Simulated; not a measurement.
In the unnamed program at the r²SCAN level (PAW), BaZrO3 in the cubic perovskite structure (Pm-3m) relaxes to a = 4.205 Å. Ba has 12 nearest neighbours from 2.97 Å (cuboctahedral); Zr has 6 nearest neighbours from 2.10 Å (octahedral). Against the elements it lies at -3.57 eV/atom, with no fitted shifts.

The Kohn–Sham gap is 3.73 eV (indirect). The valence maximum lies at R and the conduction minimum at Γ. HSE06 on the same cell gives 4.69 eV. Gap from r²SCAN with spin–orbit coupling: 3.70 eV.

The bulk modulus is 163 GPa. The relaxed-ion elastic constants in GPa are C11 = 319, C12 = 85.5, C44 = 91.0. The elastic constants imply a Debye temperature near 542 K. Perturbation theory gives ε∞ = 4.48. Letting the ions move raises it to ε0 = 54.1. Born charges are O -2.91, Ba +2.71, Zr +6.01 e. The phonon dispersion is unstable, down to 22i cm⁻¹. Without the LO–TO term the highest mode at Γ lies at 495 cm⁻¹. Bader charges are O -1.41, Ba +1.58, Zr +2.64 e.

Measured, for comparison: gap (eV) 5.30 [optical gap; temperature not stated; as given in Woong-Jhae Lee, Hyung Joon Kim, Jeonghun Kang et al., Annual Review of Materials Research (2017), arXiv:1707.09778] against 3.73 (3.70 with spin–orbit coupling); HSE06 4.69; a (Å) 4.191 [temperature not stated; as given in arXiv:1010.1170] against 4.205; B₀ (GPa) 189 [temperature not stated; as given in M. Sepliarsky, R. Machado, S. Tinte et al., Physical review. B. (2023), arXiv:2212.03924] against 163. The calculation is for a static lattice.

The r²SCAN relaxation kept the symmetry of its start; phonons on a q-mesh show weakly imaginary modes. The run is not spin-polarised. The references are the lowest solids computed at this level, not always the standard phases (solids in place of the gases). Scalar-relativistic: spin–orbit coupling is off unless named, which matters more the heavier the elements.

Potentials: the later of the program's two PAW sets.
